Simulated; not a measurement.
# BH₃O (singlet): one geometry, many settings at a displaced geometry (v1)

Aim: run BH₃O (singlet) at one geometry under a spread of methods and options, and see what each costs and gives.

The runs use an electronic-structure code, Gaussian basis; the settings change from run to run.

21 further runs of the same task are left out: 1 for a known fault of the program, 6 that didn't finish, 14 set aside as unsound or not needed.

**1. The geometry**

The geometry is a PBE0/def2-TZVP stationary point (not a proven minimum) with its atoms shifted at random (size 0.040 Å).

5 atoms, charge 0, spin multiplicity 1.

Atoms are counted from 1 here; the program's logs count them from 0.

Bond lengths: B1–O2 1.361 Å, B1–H3 1.222 Å, B1–H4 1.201 Å, O2–H5 1.010 Å. Angles: O2–B1–H3 118.1°, O2–B1–H4 114.7°, H3–B1–H4 127.2°, B1–O2–H5 115.6°.

**2. MP2 on RHF/cc-pVDZ**

Contents of in.yaml:

```yaml
crystal:
  periodic: [false, false, false]
  atoms:
    - {symbol: B, position_ang: [0.004046, 0.067090, 0.751706]}
    - {symbol: O, position_ang: [0.003213, -0.107990, -0.597823]}
    - {symbol: H, position_ang: [0.051177, 1.209395, 1.184094]}
    - {symbol: H, position_ang: [-0.051600, -0.949066, 1.389273]}
    - {symbol: H, position_ang: [-0.093984, 0.734238, -1.146581]}
basis:
  gaussian: {orbitals: cc-pVDZ}
magnetization: {spin_polarized: false}
correlation: {method: mp2, electrons: outside_noble_gas}
```

Command:

```sh
$ dft run in.yaml --threads 1 --pin off --events-out ev --progress --plain --max-ram 2393MiB
```

What it wrote:

```text
Functional definition: HF
  name "HF"
  cite "Fock, Z. Phys. 61, 126 (1930) doi:10.1007/BF01340294"
  parent pbe
  exchange = exact_x
  correlation = 0
388 factors; integrals over basis functions are off by at most 1.1e-3 eV
mean field evaluation 1: about -2755.5296 eV, gradient 2.9e1 eV
mean field evaluation 2: about -2755.5305 eV, gradient 2.9e1 eV
mean field evaluation 4: about -2757.2454 eV, gradient 2.2e0 eV
mean field evaluation 8: about -2757.2629 eV, gradient 7.9e-2 eV
mean field -2757.26298700 eV, -101.3275458322 hartree, gradient 3.1e-6 eV, S^2 0.000000; 0 other end points of the search recorded, 0 dependent functions left out
2 core orbitals not correlated: weight in the atoms' cores, before any rotation towards them, 1.000 or more for the frozen orbitals, at most 0.000 for the correlated occupied ones
reference -2757.26298700 eV, -101.3275458322 hartree; 6, 6 occupied and 35, 35 virtual orbitals, 388 factors
second order -7.67082388 eV of doubles, -0.00000000 eV of singles
Total energy: -2764.93381088 eV, -101.6094434103 hartree
```

Wall time 0.18 s (1 thread of Arm Neoverse V1, shared host).

**3. BCCD on RHF/cc-pVDZ**

in.yaml, as its differences from that of step 2:

```diff
@@ -11,2 +11,2 @@
 magnetization: {spin_polarized: false}
-correlation: {method: mp2, electrons: outside_noble_gas}
+correlation: {method: bccd, electrons: all, diis_vectors: 12}
```

Launched as before.

What it wrote:

```text
Functional definition: HF
  name "HF"
  cite "Fock, Z. Phys. 61, 126 (1930) doi:10.1007/BF01340294"
  parent pbe
  exchange = exact_x
  correlation = 0
388 factors; integrals over basis functions are off by at most 1.1e-3 eV
mean field evaluation 1: about -2755.5296 eV, gradient 2.9e1 eV
mean field evaluation 2: about -2755.5305 eV, gradient 2.9e1 eV
mean field evaluation 4: about -2757.2454 eV, gradient 2.2e0 eV
mean field evaluation 8: about -2757.2629 eV, gradient 7.9e-2 eV
mean field evaluation 16: about -2757.2616 eV, gradient 3.1e-1 eV
mean field -2757.26298700 eV, -101.3275458322 hartree, gradient 3.1e-6 eV, S^2 0.000000; 0 other end points of the search recorded, 0 dependent functions left out
reference -2757.26298700 eV, -101.3275458322 hartree; 8, 8 occupied and 35, 35 virtual orbitals, 388 factors
second order -7.78588020 eV of doubles, -0.00000000 eV of singles
cycle   1  -8.07705249 eV  change   -2.9e-1 eV  update   7.2e-2
cycle   2  -8.28902861 eV  change   -2.1e-1 eV  update   2.2e-2
cycle   3  -8.35516717 eV  change   -6.6e-2 eV  update   1.5e-2
cycle   4  -8.34835340 eV  change    6.8e-3 eV  update   4.4e-3
cycle   5  -8.34484613 eV  change    3.5e-3 eV  update   1.8e-3
cycle   6  -8.34487567 eV  change   -3.0e-5 eV  update   4.8e-4
cycle   7  -8.34461385 eV  change    2.6e-4 eV  update   1.1e-4
cycle   8  -8.34455365 eV  change    6.0e-5 eV  update   3.8e-5
cycle   9  -8.34456587 eV  change   -1.2e-5 eV  update   1.5e-5
Total energy: -2765.60755286 eV, -101.6342029716 hartree
```

Run time: 0.57 s. Hardware: 1 thread of Arm Neoverse V1, shared host.

From the report: correlation -8.3446 eV; largest double amplitude 0.05.

**4. CCSD on UHF/def2-SVP**

in.yaml, as its differences from that of step 3:

```diff
@@ -9,4 +9,4 @@
 basis:
-  gaussian: {orbitals: cc-pVDZ}
-magnetization: {spin_polarized: false}
-correlation: {method: bccd, electrons: all, diis_vectors: 12}
+  gaussian: {orbitals: def2-SVP}
+magnetization: {spin_polarized: true, initial_magnetization: 0}
+correlation: {method: ccsd, electrons: outside_noble_gas, diis_vectors: 1}
```

Same command.

What it wrote:

```text
Functional definition: HF
  name "HF"
  cite "Fock, Z. Phys. 61, 126 (1930) doi:10.1007/BF01340294"
  parent pbe
  exchange = exact_x
  correlation = 0
426 factors; integrals over basis functions are off by at most 1.2e-3 eV
mean field evaluation 1: about -2753.2444 eV, gradient 2.0e1 eV
mean field evaluation 2: about -2753.2455 eV, gradient 2.0e1 eV
mean field evaluation 4: about -2754.9780 eV, gradient 1.6e0 eV
mean field evaluation 8: about -2754.9954 eV, gradient 3.6e-4 eV
mean field evaluation 16: about -2754.9950 eV, gradient 2.2e-1 eV
mean field -2754.99540711 eV, -101.2442138084 hartree, gradient 9.9e-7 eV, S^2 0.000000; 0 other end points of the search recorded, 0 dependent functions left out
2 core orbitals not correlated: weight in the atoms' cores, before any rotation towards them, 1.000 or more for the frozen orbitals, at most 0.000 for the correlated occupied ones
reference -2754.99540711 eV, -101.2442138084 hartree; 6, 6 occupied and 35, 35 virtual orbitals, 426 factors
second order -7.64732198 eV of doubles, -0.00000000 eV of singles
cycle   1  -7.93845491 eV  change   -2.9e-1 eV  update   7.1e-2
cycle   2  -8.16133515 eV  change   -2.2e-1 eV  update   2.1e-2
cycle   3  -8.18201531 eV  change   -2.1e-2 eV  update   1.3e-2
cycle   4  -8.21496258 eV  change   -3.3e-2 eV  update   5.9e-3
cycle   5  -8.21989372 eV  change   -4.9e-3 eV  update   3.5e-3
cycle   6  -8.22252013 eV  change   -2.6e-3 eV  update   1.1e-3
cycle   7  -8.22210404 eV  change    4.2e-4 eV  update   7.7e-4
cycle   8  -8.22262393 eV  change   -5.2e-4 eV  update   4.4e-4
cycle   9  -8.22265062 eV  change   -2.7e-5 eV  update   2.2e-4
cycle  10  -8.22275558 eV  change   -1.0e-4 eV  update   5.6e-5
cycle  11  -8.22275440 eV  change    1.2e-6 eV  update   2.3e-5
cycle  12  -8.22276193 eV  change   -7.5e-6 eV  update   9.3e-6
Total energy: -2763.21816905 eV, -101.5463947359 hartree
```

Run time: 0.87 s. Hardware: 1 thread of Arm Neoverse V1, shared host.

From the report: ⟨S²⟩ of the determinant 0.000 (pure singlet: 0.00); correlation -8.2228 eV; T1 0.016; largest double amplitude 0.05.

**5. CCSD/cc-pVDZ**

in.yaml, as its differences from that of step 4:

```diff
@@ -9,4 +9,6 @@
 basis:
-  gaussian: {orbitals: def2-SVP}
+  gaussian: {orbitals: cc-pVDZ}
 magnetization: {spin_polarized: true, initial_magnetization: 0}
-correlation: {method: ccsd, electrons: outside_noble_gas, diis_vectors: 1}
+hamiltonian: {xc: {name: PBE}}
+correlation: {method: ccsd, electrons: outside_noble_gas}
+scf: {lower_state_search: light}
```

Launched as before.

What it wrote:

```text
Functional definition: PBE
  name "PBE"
  cite "Perdew, Burke & Ernzerhof, Phys. Rev. Lett. 77, 3865 (1996) doi:10.1103/PhysRevLett.77.3865"
  parent pbe
  parameter kappa = 0.804
  parameter beta = 0.06672455060314922
  exchange = pbe_x(kappa = kappa, mu = beta*pi^2/3)
  correlation = pbe_c(beta = beta)
388 factors; integrals over basis functions are off by at most 1.1e-3 eV
mean field evaluation 1: about -2765.5796 eV, gradient 3.1e1 eV
mean field evaluation 2: about -2765.5773 eV, gradient 3.1e1 eV
mean field evaluation 4: about -2768.9476 eV, gradient 9.1e0 eV
mean field evaluation 8: about -2769.4061 eV, gradient 3.6e-1 eV
mean field evaluation 16: about -2769.4068 eV, gradient 3.5e-6 eV
mean field -2769.40682100 eV, -101.7738235006 hartree, gradient 3.3e-7 eV, S^2 0.000000; 0 other end points of the search recorded, 0 dependent functions left out
2 core orbitals not correlated: weight in the atoms' cores, before any rotation towards them, 1.000 or more for the frozen orbitals, at most 0.000 for the correlated occupied ones
reference -2756.79850154 eV, -101.3104763064 hartree; 6, 6 occupied and 35, 35 virtual orbitals, 388 factors
second order -8.08270423 eV of doubles, -0.33626100 eV of singles
cycle   1  -8.33286664 eV  change    7.4e-2 eV  update   8.0e-2
cycle   2  -8.56869992 eV  change   -2.4e-1 eV  update   2.9e-2
cycle   3  -8.64468827 eV  change   -7.6e-2 eV  update   7.6e-3
cycle   4  -8.64641482 eV  change   -1.7e-3 eV  update   1.6e-3
cycle   5  -8.64669035 eV  change   -2.8e-4 eV  update   4.9e-4
cycle   6  -8.64661358 eV  change    7.7e-5 eV  update   1.5e-4
cycle   7  -8.64657453 eV  change    3.9e-5 eV  update   5.9e-5
cycle   8  -8.64657031 eV  change    4.2e-6 eV  update   2.3e-5
cycle   9  -8.64656202 eV  change    8.3e-6 eV  update   6.3e-6
Total energy: -2765.44506356 eV, -101.6282315998 hartree
```

It took 1.5 s on 1 thread of Arm Neoverse V1, shared host.

From the report: ⟨S²⟩ of the determinant 0.000 (pure singlet: 0.00); correlation -8.6466 eV; T1 0.015; largest double amplitude 0.05. The orbitals are Kohn-Sham ones, so correlation energy and T1 don't compare with those on Hartree-Fock orbitals.

**6. BCCD on UHF/6-31G***

in.yaml, as its differences from that of step 5:

```diff
@@ -9,6 +9,6 @@
 basis:
-  gaussian: {orbitals: cc-pVDZ}
+  gaussian: {orbitals: "6-31G*"}
 magnetization: {spin_polarized: true, initial_magnetization: 0}
-hamiltonian: {xc: {name: PBE}}
-correlation: {method: ccsd, electrons: outside_noble_gas}
-scf: {lower_state_search: light}
+correlation: {method: bccd, electrons: all}
+accuracy: high
+scf: {omitted_lower_state_checks: [cluster_reference]}
```

Launched as before.

What it wrote:

```text
Functional definition: HF
  name "HF"
  cite "Fock, Z. Phys. 61, 126 (1930) doi:10.1007/BF01340294"
  parent pbe
  exchange = exact_x
  correlation = 0
these checks for a lower state are left out or cut short: cluster_reference
747 factors; integrals over basis functions are off by at most 3.5e-9 eV
mean field evaluation 1: about -2755.2381 eV, gradient 2.0e1 eV
mean field evaluation 2: about -2755.2402 eV, gradient 2.0e1 eV
mean field evaluation 4: about -2756.9209 eV, gradient 1.6e0 eV
mean field evaluation 8: about -2756.9377 eV, gradient 2.9e-4 eV
mean field -2756.93771498 eV, -101.3155923061 hartree, gradient 2.8e-8 eV, S^2 0.000000; 0 other end points of the search recorded, 0 dependent functions left out
reference -2756.93771498 eV, -101.3155923061 hartree; 8, 8 occupied and 28, 28 virtual orbitals, 747 factors
second order -7.25160707 eV of doubles, -0.00000000 eV of singles
cycle   1  -7.47882665 eV  change   -2.3e-1 eV  update   7.1e-2
cycle   2  -7.67609566 eV  change   -2.0e-1 eV  update   2.2e-2
cycle   3  -7.73677140 eV  change   -6.1e-2 eV  update   1.4e-2
cycle   4  -7.73317726 eV  change    3.6e-3 eV  update   4.3e-3
cycle   5  -7.73000297 eV  change    3.2e-3 eV  update   1.7e-3
cycle   6  -7.72958858 eV  change    4.1e-4 eV  update   4.9e-4
cycle   7  -7.72938294 eV  change    2.1e-4 eV  update   1.1e-4
cycle   8  -7.72935174 eV  change    3.1e-5 eV  update   4.0e-5
cycle   9  -7.72936169 eV  change   -9.9e-6 eV  update   1.6e-5
cycle  10  -7.72935896 eV  change    2.7e-6 eV  update   6.4e-6
cycle  11  -7.72936339 eV  change   -4.4e-6 eV  update   2.0e-6
cycle  12  -7.72936309 eV  change    3.0e-7 eV  update   6.0e-7
cycle  13  -7.72936370 eV  change   -6.1e-7 eV  update   2.5e-7
cycle  14  -7.72936360 eV  change    1.0e-7 eV  update   8.6e-8
cycle  15  -7.72936361 eV  change   -1.1e-8 eV  update   3.2e-8
cycle  16  -7.72936361 eV  change   -3.6e-9 eV  update   1.8e-8
cycle  17  -7.72936376 eV  change   -1.5e-7 eV  update   8.7e-8
cycle  18  -7.72936380 eV  change   -3.8e-8 eV  update   2.8e-8
cycle  19  -7.72936381 eV  change   -1.1e-8 eV  update   7.0e-9
cycle  20  -7.72936381 eV  change   -2.4e-9 eV  update   2.2e-9
cycle  21  -7.72936381 eV  change    1.4e-9 eV  update  7.3e-10
Total energy: -2764.66707879 eV, -101.5996411871 hartree
Checks for a lower state left out: cluster_reference
```

Wall time 2.8 s (1 thread of Arm Neoverse V1, shared host).

From the report: ⟨S²⟩ of the determinant 0.000 (pure singlet: 0.00); correlation -7.7294 eV; largest double amplitude 0.05.

**7. NEVPT2(2,8)/cc-pVDZ**

in.yaml, as its differences from that of step 6:

```diff
@@ -9,6 +9,6 @@
 basis:
-  gaussian: {orbitals: "6-31G*"}
-magnetization: {spin_polarized: true, initial_magnetization: 0}
-correlation: {method: bccd, electrons: all}
+  gaussian: {orbitals: cc-pVDZ, point_charges: [{charge: 0.50, position_ang: [4.671, -0.948, 0.454]}]}
+correlation: {method: sc_nevpt2, electrons: outside_noble_gas, active_space: {window: {electrons: 2, orbitals: 8}, states: [{multiplicity: 1, weights: [1, 0.5]}]}}
 accuracy: high
-scf: {omitted_lower_state_checks: [cluster_reference]}
+scf: {lower_state_search: full}
+output: {forces: true}
```

Launched as before.

What it wrote:

```text
Functional definition: HF
  name "HF"
  cite "Fock, Z. Phys. 61, 126 (1930) doi:10.1007/BF01340294"
  parent pbe
  exchange = exact_x
  correlation = 0
933 factors; integrals over basis functions are off by at most 3.3e-9 eV
mean field evaluation 1: about -2755.5488 eV, gradient 2.9e1 eV
mean field evaluation 2: about -2755.5497 eV, gradient 2.9e1 eV
mean field evaluation 4: about -2757.2683 eV, gradient 2.2e0 eV
mean field evaluation 8: about -2757.2858 eV, gradient 7.8e-2 eV
mean field -2757.28584310 eV, -101.3283857784 hartree, gradient 1.8e-8 eV, S^2 0.000000; 0 other end points of the search recorded, 0 dependent functions left out
reference -2757.28584310 eV, -101.3283857784 hartree; 8, 8 occupied and 35, 35 virtual orbitals, 933 factors
state -2757.89102405 eV, -101.3506257682 hartree
state -2749.81350093 eV, -101.0537822685 hartree
state -2757.89102405 eV, -101.3506257682 hartree; corrected -2764.83354485 eV, -101.6057587018 hartree
state -2749.81350093 eV, -101.0537822685 hartree; corrected -2757.24239215 eV, -101.3267889855 hartree
the calculation of the forces begins
Total energy: -2762.30316062 eV, -101.5127687964 hartree
Atom 0 at     0.004046     0.067090     0.751706 Å, force    -0.206825    -1.289917    -0.759562 eV/Å
Atom 1 at     0.003213    -0.107990    -0.597823 Å, force    -0.147850     1.780243    -1.467291 eV/Å
Atom 2 at     0.051177     1.209395     1.184094 Å, force     0.039436     0.764307     0.621841 eV/Å
Atom 3 at    -0.051600    -0.949066     1.389273 Å, force     0.130166     0.375140     0.472296 eV/Å
Atom 4 at    -0.093984     0.734238    -1.146581 Å, force     0.215087    -1.617012     1.131247 eV/Å
Dipole moment:    -0.069268     0.402952    -0.160285 e Å
```

It took 5.5 s on 1 thread of Arm Neoverse V1, shared host.

From the report: 64 determinants; active occupations (of the averaged states) 1.64, 0.33, 0.01, 0.00, 0.00, 0.00, 0.00, 0.00.

**8. The runs in one table**

Where basis and cores are those of an earlier RCCSDT(Q)/cc-pVDZ run (-2765.7366 eV), and the state is the same kind, the miss against it is given.

```tsv
level	correlated	functions	energy (eV)	from RCCSDT(Q) (meV)	time
MP2 on RHF/cc-pVDZ	outside noble gas	43	-2764.9338	802.8	0.18 s
BCCD on RHF/cc-pVDZ	all	43	-2765.6076		0.57 s
CCSD on UHF/def2-SVP	outside noble gas	43	-2763.2182		0.87 s
CCSD/cc-pVDZ (on PBE orbitals)	outside noble gas	43	-2765.4451	291.5	1.5 s
BCCD on UHF/6-31G*	all	36	-2764.6671		2.8 s
NEVPT2(2,8)/cc-pVDZ (mean of several states, beside a point charge)	outside noble gas	43	-2762.3032		5.5 s
```

**9. Results**

| quantity | value |
| --- | --- |
| runs | 6 |
| quickest | MP2 on RHF/cc-pVDZ, 0.18 s |
| slowest | NEVPT2(2,8)/cc-pVDZ (mean of several states, beside a point charge), 5.5 s |

In words: Total energies in different bases, with other cores or another treatment of relativity can't be set against each other. NEVPT2(2,8)/cc-pVDZ (mean of several states, beside a point charge) took 31 times as long as MP2 on RHF/cc-pVDZ; the jobs differ in more than the method. Among the correlated runs with a miss given, it spans +292 to +803 meV. Cores frozen from Kohn-Sham orbitals shift the total energy.
